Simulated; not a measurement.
# MgNaH (singlet): correlated methods under varied settings at distance Mg2–H3 = 5.875 Å, part 2 of 2

Gaussian basis; the settings change from run to run.

### Step 7. HF/cc-pVDZ

in.yaml

```yaml
crystal:
  periodic: [false, false, false]
  atoms:
    - {symbol: Na, position_ang: [0.000000, 0.000000, -3.969067]}
    - {symbol: Mg, position_ang: [0.000000, 0.000000, -0.952967]}
    - {symbol: H, position_ang: [0.000000, 0.000000, 4.922033]}
basis:
  gaussian: {orbitals: cc-pVDZ}
magnetization: {spin_polarized: false}
hamiltonian: {xc: hf}
output: {orbitals: {seedname: orbitals}}
```

The run is started by

```
dft run in.yaml --threads 1 --pin off --events-out ev --progress --plain --max-ram 2393MiB
```

Standard output:

```text
Functional definition: HF
  name "HF"
  cite "Fock, Z. Phys. 61, 126 (1930) doi:10.1007/BF01340294"
  parent pbe
  exchange = exact_x
  correlation = 0
373 factors; integrals over basis functions are off by at most 5.1e-4 eV
mean field evaluation 1: about -9844.8877 eV, gradient 1.0e1 eV
mean field evaluation 2: about -9844.8913 eV, gradient 1.0e1 eV
mean field evaluation 4: about -9844.9757 eV, gradient 9.8e0 eV
mean field evaluation 8: about -9846.3221 eV, gradient 1.4e0 eV
mean field evaluation 16: about -9827.0807 eV, gradient 9.3e0 eV
mean field -9846.36635198 eV, -361.8472893286 hartree, gradient 1.8e-5 eV, S^2 0.000000; 0 other end points of the search recorded, 0 dependent functions left out
reference -9846.36635198 eV, -361.8472893286 hartree; 12, 12 occupied and 29, 29 virtual orbitals, 373 factors
Total energy: -9846.36635198 eV, -361.8472893286 hartree
```

Run time: 0.27 s. Hardware: 1 thread of Arm Neoverse V1, shared host.

### Step 8. NEVPT2(2,7)/6-31G

in.yaml: that of step 7 with these lines changed.

```diff
@@ -7,5 +7,4 @@
 basis:
-  gaussian: {orbitals: cc-pVDZ}
-magnetization: {spin_polarized: false}
-hamiltonian: {xc: hf}
-output: {orbitals: {seedname: orbitals}}
+  gaussian: {orbitals: 6-31G}
+correlation: {method: sc_nevpt2, electrons: all, active_space: {window: {electrons: 2, orbitals: 7}}}
+accuracy: high
```

Launched as before.

Standard output:

```text
Functional definition: HF
  name "HF"
  cite "Fock, Z. Phys. 61, 126 (1930) doi:10.1007/BF01340294"
  parent pbe
  exchange = exact_x
  correlation = 0
551 factors; integrals over basis functions are off by at most 3.5e-9 eV
mean field evaluation 1: about -9843.6069 eV, gradient 1.0e1 eV
mean field evaluation 2: about -9843.6097 eV, gradient 1.0e1 eV
mean field evaluation 4: about -9843.6729 eV, gradient 1.0e1 eV
mean field evaluation 8: about -9845.1723 eV, gradient 2.8e0 eV
mean field evaluation 16: about -9845.3103 eV, gradient 1.5e-6 eV
mean field evaluation 32: about -9839.1566 eV, gradient 2.3e-8 eV
mean field -9845.31032497 eV, -361.8084810518 hartree, gradient 2.9e-8 eV, S^2 0.000000; 3 other end points of the search recorded, 0 dependent functions left out; unrestricted orbitals would lower it
reference -9845.31032497 eV, -361.8084810518 hartree; 12, 12 occupied and 16, 16 virtual orbitals, 551 factors
state -9848.45138204 eV, -361.9239127699 hartree
state -9848.45138204 eV, -361.9239127699 hartree; corrected -9849.11003024 eV, -361.9481176449 hartree
state -9848.45138145 eV, -361.9239127481 hartree
state -9848.45138145 eV, -361.9239127481 hartree; corrected -9849.07009916 eV, -361.9466502047 hartree
state -9848.45138204 eV, -361.9239127699 hartree; corrected -9849.11003024 eV, -361.9481176449 hartree
1 active orbitals were swapped for others, from the solution at -9848.45138139 eV, -361.9239127461 hartree to that at -9848.45138199 eV, -361.9239127679 hartree; typed "places" are swapped only where nearly empty or full, and so, without "given_window_search", are "orbital_numbers", "shells" and a window whose orbitals a file names under [Active]
WARN: 5 active orbitals are nearly empty or full. The corrections depend on them more than the energy does, and are more stable in an active space without them
Total energy: -9849.11003024 eV, -361.9481176449 hartree
```

It took 20 s on 1 thread of Arm Neoverse V1, shared host.

From the report: 49 determinants; active occupations 1.04, 0.96, 0.00, 0.00, 0.00, 0.00, 0.00. The report marks this result as in doubt.

### Step 9. BCCD on UHF/6-31G

in.yaml: that of step 8 with these lines changed.

```diff
@@ -8,3 +8,4 @@
   gaussian: {orbitals: 6-31G}
-correlation: {method: sc_nevpt2, electrons: all, active_space: {window: {electrons: 2, orbitals: 7}}}
+magnetization: {spin_polarized: true, initial_magnetization: 0}
+correlation: {method: bccd, electrons: outside_noble_gas}
 accuracy: high
```

Launched as before.

Standard output:

```text
Functional definition: HF
  name "HF"
  cite "Fock, Z. Phys. 61, 126 (1930) doi:10.1007/BF01340294"
  parent pbe
  exchange = exact_x
  correlation = 0
551 factors; integrals over basis functions are off by at most 3.5e-9 eV
mean field evaluation 1: about -9843.6011 eV, gradient 7.1e0 eV
mean field evaluation 2: about -9843.6067 eV, gradient 7.1e0 eV
mean field evaluation 4: about -9843.6709 eV, gradient 7.1e0 eV
mean field evaluation 8: about -9845.1651 eV, gradient 2.0e0 eV
mean field evaluation 16: about -9845.3103 eV, gradient 2.4e-6 eV
mean field evaluation 32: about -9848.5522 eV, gradient 7.1e-9 eV
mean field evaluation 64: about -9845.3103 eV, gradient 1.9e-2 eV
mean field evaluation 96: about -9847.6558 eV, gradient 3.4e0 eV
mean field evaluation 128: about -9845.4122 eV, gradient 5.1e0 eV
mean field evaluation 160: about -9845.8123 eV, gradient 2.8e0 eV
mean field evaluation 192: about -9848.5485 eV, gradient 2.5e-1 eV
mean field evaluation 224: about -9847.4076 eV, gradient 5.7e-1 eV
mean field evaluation 256: about -9846.8563 eV, gradient 3.2e-2 eV
mean field evaluation 288: about -9845.8743 eV, gradient 3.4e0 eV
mean field evaluation 320: about -9845.4219 eV, gradient 4.3e-3 eV
mean field evaluation 352: about -9848.5519 eV, gradient 5.7e-2 eV
mean field evaluation 384: about -9847.4487 eV, gradient 6.3e-4 eV
mean field evaluation 416: about -9846.8996 eV, gradient 7.6e-1 eV
mean field evaluation 448: about -9845.3195 eV, gradient 6.1e-1 eV
mean field evaluation 480: about -9845.3794 eV, gradient 1.9e-1 eV
mean field evaluation 512: about -9845.6432 eV, gradient 5.3e-2 eV
mean field evaluation 544: about -9845.9623 eV, gradient 7.6e-1 eV
mean field evaluation 576: about -9844.7782 eV, gradient 5.6e-4 eV
mean field evaluation 608: about -9844.4643 eV, gradient 2.0e0 eV
mean field evaluation 640: about -9844.7977 eV, gradient 5.9e-4 eV
mean field evaluation 672: about -9844.5284 eV, gradient 2.1e-3 eV
mean field evaluation 704: about -9843.8301 eV, gradient 1.4e-3 eV
mean field evaluation 736: about -9844.1318 eV, gradient 4.6e-2 eV
mean field evaluation 768: about -9847.4542 eV, gradient 5.3e-2 eV
mean field evaluation 800: about -9848.5522 eV, gradient 3.9e-3 eV
mean field evaluation 832: about -9845.4067 eV, gradient 4.0e0 eV
mean field evaluation 864: about -9845.4219 eV, gradient 1.8e-4 eV
mean field -9848.55221609 eV, -361.9276183528 hartree, gradient 6.1e-8 eV, S^2 1.089635; 19 other end points of the search recorded, 0 dependent functions left out
determinant -9848.55221609 eV, -361.9276183528 hartree, with singles and doubles -9849.44500421 eV, -361.9604277113 hartree
determinant -9847.44874675 eV, -361.8870666026 hartree, with singles and doubles -9848.31356983 eV, -361.9188482645 hartree
determinant -9846.85662910 eV, -361.8653066801 hartree, with singles and doubles -9847.83872136 eV, -361.9013979052 hartree
determinant -9846.06605165 eV, -361.8362534947 hartree, with singles and doubles -9846.97690849 eV, -361.8697268664 hartree
determinant -9845.64313761 eV, -361.8207116905 hartree, with singles and doubles -9846.50296484 eV, -361.8523097583 hartree
determinant -9845.42191734 eV, -361.8125819956 hartree, with singles and doubles -9846.46093236 eV, -361.8507650935 hartree
determinant -9848.55221609 eV, -361.9276183528 hartree, with singles and doubles -9849.44509664 eV, -361.9604311078 hartree
determinant -9847.44874675 eV, -361.8870666026 hartree, with singles and doubles -9848.31278238 eV, -361.9188193262 hartree
determinant -9846.85662910 eV, -361.8653066801 hartree, with singles and doubles -9847.83660731 eV, -361.9013202151 hartree
determinant -9846.06605165 eV, -361.8362534947 hartree, with singles and doubles -9846.53675386 eV, -361.8535514819 hartree
10 core orbitals not correlated: weight in the atoms' cores, before any rotation towards them, 1.000 or more for the frozen orbitals, at most 0.000 for the correlated occupied ones
reference -9848.55221609 eV, -361.9276183528 hartree; 2, 2 occupied and 16, 16 virtual orbitals, 551 factors
second order -0.48226360 eV of doubles, -0.00000000 eV of singles
cycle   1  -0.90444389 eV  change   -1.2e-2 eV  update   9.6e-3
cycle   2  -0.89531298 eV  change    9.1e-3 eV  update   5.7e-3
cycle   3  -0.89613981 eV  change   -8.3e-4 eV  update   2.3e-3
cycle   4  -0.89736910 eV  change   -1.2e-3 eV  update   9.5e-4
cycle   5  -0.89758584 eV  change   -2.2e-4 eV  update   4.7e-4
cycle   6  -0.89752996 eV  change    5.6e-5 eV  update   2.1e-4
cycle   7  -0.89749990 eV  change    3.0e-5 eV  update   8.9e-5
cycle   8  -0.89748271 eV  change    1.7e-5 eV  update   4.7e-5
cycle   9  -0.89747609 eV  change    6.6e-6 eV  update   3.0e-5
cycle  10  -0.89747451 eV  change    1.6e-6 eV  update   2.7e-5
cycle  11  -0.89747497 eV  change   -4.6e-7 eV  update   2.6e-5
cycle  12  -0.89747559 eV  change   -6.2e-7 eV  update   2.4e-5
cycle  13  -0.89747562 eV  change   -3.6e-8 eV  update   2.2e-5
cycle  14  -0.89747532 eV  change    3.1e-7 eV  update   1.7e-5
cycle  15  -0.89747528 eV  change    3.9e-8 eV  update   1.3e-5
cycle  16  -0.89747591 eV  change   -6.4e-7 eV  update   1.1e-5
cycle  17  -0.89747695 eV  change   -1.0e-6 eV  update   8.6e-6
cycle  18  -0.89747680 eV  change    1.5e-7 eV  update   5.1e-6
cycle  19  -0.89747631 eV  change    4.9e-7 eV  update   2.6e-6
cycle  20  -0.89747595 eV  change    3.7e-7 eV  update   1.0e-6
cycle  21  -0.89747600 eV  change   -5.7e-8 eV  update   4.7e-7
cycle  22  -0.89747615 eV  change   -1.5e-7 eV  update   2.7e-7
cycle  23  -0.89747619 eV  change   -3.4e-8 eV  update   1.7e-7
cycle  24  -0.89747617 eV  change    1.3e-8 eV  update   1.2e-7
cycle  25  -0.89747615 eV  change    2.6e-8 eV  update   9.8e-8
cycle  26  -0.89747613 eV  change    2.3e-8 eV  update   8.8e-8
cycle  27  -0.89747612 eV  change    9.6e-9 eV  update   8.2e-8
cycle  28  -0.89747621 eV  change   -9.2e-8 eV  update   1.2e-7
cycle  29  -0.89747627 eV  change   -6.0e-8 eV  update   8.1e-8
cycle  30  -0.89747628 eV  change   -1.5e-8 eV  update   6.4e-8
cycle  31  -0.89747628 eV  change   -1.1e-9 eV  update   5.7e-8
cycle  32  -0.89747629 eV  change   -6.4e-9 eV  update   4.8e-8
cycle  33  -0.89747629 eV  change   -1.3e-9 eV  update   4.1e-8
cycle  34  -0.89747629 eV  change    4.2e-9 eV  update   3.6e-8
cycle  35  -0.89747629 eV  change    1.2e-9 eV  update   3.0e-8
cycle  36  -0.89747629 eV  change   -3.0e-9 eV  update   2.4e-8
cycle  37  -0.89747629 eV  change   -3.2e-9 eV  update   1.9e-8
cycle  38  -0.89747629 eV  change    2.5e-9 eV  update   1.2e-8
cycle  39  -0.89747629 eV  change    2.4e-9 eV  update   6.5e-9
cycle  40  -0.89747629 eV  change   1.8e-10 eV  update   3.7e-9
cycle  41  -0.89747629 eV  change  -4.0e-10 eV  update   2.4e-9
cycle  42  -0.89747629 eV  change  -6.8e-11 eV  update   1.3e-9
cycle  43  -0.89747629 eV  change   1.2e-11 eV  update  5.5e-10
cycle  44  -0.89747629 eV  change  -3.8e-12 eV  update  3.2e-10
Total energy: -9849.44969238 eV, -361.9605999980 hartree
```

Run time: 3 s. Hardware: 1 thread of Arm Neoverse V1, shared host.

From the report: ⟨S²⟩ of the determinant 1.090 (pure singlet: 0.00); correlation -0.8975 eV; largest double amplitude 0.07. The determinant is far from a pure spin state, so its energy mixes those of several spin states (harmless only where they are near-degenerate, as at dissociation).

### Step 10. CCSD(T) on RHF/def2-mTZVP

in.yaml

```yaml
crystal:
  periodic: [false, false, false]
  atoms:
    - {symbol: Na, position_ang: [0.000000, 0.000000, -3.969067]}
    - {symbol: Mg, position_ang: [0.000000, 0.000000, -0.952967]}
    - {symbol: H, position_ang: [0.000000, 0.000000, 4.922033]}
basis:
  gaussian: {orbitals: def2-mTZVP}
magnetization: {spin_polarized: false}
correlation: {method: ccsd_t, electrons: outside_noble_gas}
accuracy: high
```

Launched as before.

Standard output:

```text
Functional definition: HF
  name "HF"
  cite "Fock, Z. Phys. 61, 126 (1930) doi:10.1007/BF01340294"
  parent pbe
  exchange = exact_x
  correlation = 0
564 factors; integrals over basis functions are off by at most 1.0e-8 eV
mean field evaluation 1: about -9845.1061 eV, gradient 1.0e1 eV
mean field evaluation 2: about -9845.1060 eV, gradient 1.0e1 eV
mean field evaluation 4: about -9845.1800 eV, gradient 9.8e0 eV
mean field evaluation 8: about -9846.3312 eV, gradient 1.0e0 eV
mean field evaluation 16: about -9846.3768 eV, gradient 8.4e-6 eV
mean field evaluation 32: about -9823.1408 eV, gradient 1.1e1 eV
mean field -9846.37675630 eV, -361.8476716802 hartree, gradient 1.6e-8 eV, S^2 0.000000; 0 other end points of the search recorded, 0 dependent functions left out; unrestricted orbitals would lower it
unrestricted determinant -9849.10177536 eV, -361.9478142835 hartree, S^2 1.0390
10 core orbitals not correlated: weight in the atoms' cores, before any rotation towards them, 1.000 or more for the frozen orbitals, at most 0.000 for the correlated occupied ones
reference -9846.37675630 eV, -361.8476716802 hartree; 2, 2 occupied and 19, 19 virtual orbitals, 564 factors
second order -1.65669569 eV of doubles, -0.00000000 eV of singles
cycle   1  -1.38479323 eV  change   -3.8e-1 eV  update   2.1e-1
cycle   2  -1.75275096 eV  change   -3.7e-1 eV  update   2.0e-1
cycle   3  -1.98328996 eV  change   -2.3e-1 eV  update   2.1e-1
cycle   4  -2.23925237 eV  change   -2.6e-1 eV  update   2.1e-1
cycle   5  -2.42120284 eV  change   -1.8e-1 eV  update   2.1e-1
cycle   6  -2.62312132 eV  change   -2.0e-1 eV  update   1.9e-1
cycle   7  -2.76027313 eV  change   -1.4e-1 eV  update   1.7e-1
cycle   8  -2.91137045 eV  change   -1.5e-1 eV  update   1.5e-1
cycle   9  -2.99993917 eV  change   -8.9e-2 eV  update   1.2e-1
cycle  10  -3.10523017 eV  change   -1.1e-1 eV  update   9.7e-2
cycle  11  -3.15186005 eV  change   -4.7e-2 eV  update   7.3e-2
cycle  12  -3.22379270 eV  change   -7.2e-2 eV  update   5.9e-2
cycle  13  -3.25244091 eV  change   -2.9e-2 eV  update   4.3e-2
cycle  14  -3.36412311 eV  change   -1.1e-1 eV  update   3.9e-2
cycle  15  -3.34188350 eV  change    2.2e-2 eV  update   5.2e-3
cycle  16  -3.34621051 eV  change   -4.3e-3 eV  update   1.5e-2
cycle  17  -3.34589401 eV  change    3.2e-4 eV  update   1.1e-2
cycle  18  -3.35334222 eV  change   -7.4e-3 eV  update   1.2e-2
cycle  19  -3.35758967 eV  change   -4.2e-3 eV  update   5.9e-3
cycle  20  -3.35897241 eV  change   -1.4e-3 eV  update   2.6e-3
cycle  21  -3.36103182 eV  change   -2.1e-3 eV  update   1.5e-3
cycle  22  -3.36098500 eV  change    4.7e-5 eV  update   5.2e-5
cycle  23  -3.36099008 eV  change   -5.1e-6 eV  update   2.1e-5
cycle  24  -3.36099923 eV  change   -9.2e-6 eV  update   1.1e-5
cycle  25  -3.36100610 eV  change   -6.9e-6 eV  update   6.7e-6
cycle  26  -3.36100459 eV  change    1.5e-6 eV  update   3.5e-6
cycle  27  -3.36100203 eV  change    2.6e-6 eV  update   1.8e-6
cycle  28  -3.36100185 eV  change    1.8e-7 eV  update   6.1e-7
cycle  29  -3.36100201 eV  change   -1.6e-7 eV  update   2.7e-7
cycle  30  -3.36100229 eV  change   -2.8e-7 eV  update   1.5e-7
cycle  31  -3.36100237 eV  change   -8.1e-8 eV  update   8.2e-8
cycle  32  -3.36100238 eV  change   -9.3e-9 eV  update   2.8e-8
cycle  33  -3.36100238 eV  change    4.2e-9 eV  update   1.6e-8
cycle  34  -3.36100237 eV  change    1.1e-8 eV  update   1.1e-8
cycle  35  -3.36100237 eV  change   -3.2e-9 eV  update   7.4e-9
cycle  36  -3.36100238 eV  change   -4.3e-9 eV  update   4.9e-9
cycle  37  -3.36100238 eV  change   -3.1e-9 eV  update   2.6e-9
cycle  38  -3.36100238 eV  change   2.5e-10 eV  update   1.3e-9
cycle  39  -3.36100238 eV  change   7.8e-10 eV  update  8.7e-10
cycle  40  -3.36100238 eV  change   2.4e-10 eV  update  4.9e-10
cycle  41  -3.36100238 eV  change  -2.4e-10 eV  update  3.1e-10
cycle  42  -3.36100238 eV  change  -2.9e-10 eV  update  2.0e-10
cycle  43  -3.36100238 eV  change  -5.3e-11 eV  update  8.5e-11
perturbative correction -1.09374926 eV, -0.0401945441 hartree
WARN: the results are in doubt because among natural orbitals full CI differs from the method by +0.623 eV
Total energy: -9850.83150794 eV, -362.0113807835 hartree
In doubt: among natural orbitals full CI differs from the method by +0.623 eV
```

Wall time 0.48 s (1 thread of Arm Neoverse V1, shared host).

From the report: correlation -4.4548 eV; T1 0.441; largest double amplitude 1.62. Mind the lines of doubt at the end of the log.

### Step 11. The runs in one table

 † marks a result that the program doubts.

| level | correlated | functions | energy (eV) | time |
| --- | --- | --- | --- | --- |
| CISD/aug-cc-pVDZ | outside noble gas | 63 | -9849.6215 | 1.5 s |
| CCSD on UHF/cc-pVDZ | valence | 41 | -9850.4296 | 8 s |
| NEVPT2(2,9)/def2-SVP † | outside noble gas | 38 | -9846.0598 | 12 s |
| CCSD/x2c-TZVPPall (on PBE0 orbitals, relativity set) † | outside noble gas | 78 | -9863.9736 | 9 s |
| BCCD(T) on UHF/def2-SVP | valence | 38 | -9846.8443 | 9 s |
| HF/cc-pVDZ |  | 41 | -9846.3664 | 0.27 s |
| NEVPT2(2,7)/6-31G † | all | 28 | -9849.1100 | 20 s |
| BCCD on UHF/6-31G | outside noble gas | 28 | -9849.4497 | 3 s |
| CCSD(T) on RHF/def2-mTZVP † | outside noble gas | 31 | -9850.8315 | 0.48 s |

### Step 12. What came out

The summary covers parts 1 to 2.

```
quantity                      value
    runs                          9
quickest         HF/cc-pVDZ, 0.27 s
 slowest  NEVPT2(2,7)/6-31G †, 20 s
```

What this shows: Total energies in different bases, with other cores or another treatment of relativity can't be set against each other. NEVPT2(2,7)/6-31G † took 74 times as long as HF/cc-pVDZ; the jobs differ in more than the method.
